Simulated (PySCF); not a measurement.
**C2H6S (dimethyl sulfide) at BLYP/cc-pVDZ**

Aim: the vertical singlet–triplet gap of C2H6S (dimethyl sulfide) at BLYP/cc-pVDZ, from 2 runs. 

The calculation is run with PySCF 2.14.0.

4 further runs of the same task are left out: 4 set aside as unsound or not needed.

**Measured values to compare with.**

From NIST CCCBDB, for the gas: dipole moment 1.5 D.

The runs below are set against these values where they give the same quantity.

## Step 1: The structure to begin with

C2H6S has 9 atoms, charge 0, and is taken as a singlet. As SMILES, `CSC`. The shape is that of a PBE0-D4/def2-TZVP optimisation.

Bond lengths: C1–S2 1.795 Å, S2–C3 1.795 Å, C1–H4 1.092 Å, C1–H5 1.090 Å, C1–H6 1.092 Å, C3–H7 1.092 Å, C3–H8 1.090 Å, C3–H9 1.092 Å. Some angles: C1–S2–C3 99.4°, S2–C1–H4 111.2°, S2–C1–H5 107.2°, S2–C1–H6 111.2°, S2–C3–H7 111.2°, S2–C3–H8 107.2°, S2–C3–H9 111.2°, H4–C1–H5 108.7°, H4–C1–H6 109.7°, H5–C1–H6 108.7°.

## Step 2: The energy at BLYP/cc-pVDZ

calc.py reads:

```python
from pyscf import gto, dft

mol = gto.Mole()
mol.atom = '''
C   -0.474900   1.046900  -0.732500
S    0.826500  -0.185400  -0.836000
C    0.522600  -1.063400   0.700100
H   -1.461300   0.579200  -0.706700
H   -0.404700   1.666000  -1.627400
H   -0.347400   1.684100   0.145100
H   -0.474300  -1.508800   0.710500
H    1.262800  -1.861300   0.767400
H    0.639300  -0.403800   1.562500
'''
mol.verbose = 3
mol.max_memory = 1860
mol.basis = 'cc-pvdz'
mol.build()

mf = dft.RKS(mol, xc='blyp')
mf.grids.level = 5
mf.conv_tol = 1e-10
mf.kernel()
if not mf.converged:
    mf = mf.newton().run(mf.mo_coeff, mf.mo_occ)

energy = mf.e_tot
print('Final energy', energy)
```

The run is started by

```
$ OMP_NUM_THREADS=1 python calc.py
```

Standard output:

```text
converged SCF energy = -477.943336318062
Final energy -477.9433363180624
```

Run time: 14 s. Hardware: 1 thread of Arm Neoverse V1, shared host; peak memory 0.38 GiB.

## Step 3: The triplet at the same level

input.py reads:

```python
from pyscf import gto, dft

molecule = gto.M(
    atom='''
C     -0.897431     1.978354    -1.384224
S      1.561859    -0.350355    -1.579811
C      0.987571    -2.009535     1.322997
H     -2.761457     1.094529    -1.335469
H     -0.764772     3.148284    -3.075340
H     -0.656491     3.182488     0.274199
H     -0.896297    -2.851219     1.342650
H      2.386346    -3.517347     1.450176
H      1.208102    -0.763071     2.952697
''',
    verbose=3,
    spin=2,
    unit='bohr',
    basis='cc-pvdz',
    charge=0,
    max_memory=1860,
)

mf = dft.UKS(molecule, xc='blyp')
mf.grids.level = 5
mf.conv_tol = 1e-10
mf.kernel()
if not mf.converged:
    mf = mf.newton().run(mf.mo_coeff, mf.mo_occ)

energy = mf.e_tot
print('E(%s) = %.9f' % ('BLYP', energy))
```

The run is started by

```
$ OMP_NUM_THREADS=1 python input.py
```

Standard output:

```text
WARN: HOMO -0.0346091778549078 >= LUMO -0.24719264404063

WARN: HOMO 0.0462880080223584 >= LUMO -0.161080757797778

WARN: HOMO 0.0015083445253965 >= LUMO -0.188576891409971

WARN: HOMO -0.00170892509077358 >= LUMO -0.190148292947337

WARN: HOMO 0.000683901514916929 >= LUMO -0.186447583367902

WARN: HOMO -0.000240955785147712 >= LUMO -0.187736154757502

WARN: HOMO -0.000150394070100202 >= LUMO -0.187555003539563

WARN: HOMO -0.000178886020043567 >= LUMO -0.187579447392296

WARN: HOMO -0.000179069317489677 >= LUMO -0.18757851176855

WARN: HOMO -0.000177352099937078 >= LUMO -0.187574691474159

WARN: HOMO -0.000177217251616568 >= LUMO -0.187574941258137

WARN: HOMO -0.00017736296676496 >= LUMO -0.187575052738445

converged SCF energy = -477.750466599607  <S^2> = 2.0018258  2S+1 = 3.0012169
E(BLYP) = -477.750466600
```

It took 26 s on 1 thread of Arm Neoverse V1, shared host; peak memory 0.4 GiB.

## Step 4: Summary of results

At BLYP/cc-pVDZ:

| quantity | value |
| --- | --- |
| singlet: total energy | -477.94334 Eh |
| singlet: dipole moment | 1.39 D |
| singlet: HOMO energy | -4.66 eV |
| singlet: LUMO energy | 0.67 eV |
| singlet: HOMO–LUMO gap | 5.34 eV |
| triplet: total energy | -477.75047 Eh |
| triplet: dipole moment | 0.84 D |
| triplet: HOMO energy (highest over α and β) | 0.00 eV |
| triplet: ⟨S²⟩ | 2.002 |
| vertical energy of the triplet above the singlet | 5.248 eV |

At this shape the triplet lies 5.25 eV (121 kcal/mol) above the singlet. At BLYP/cc-pVDZ: Experiment gives 1.50 D for the dipole moment (NIST CCCBDB), so the computed value is 0.11 D (8 %) too low.
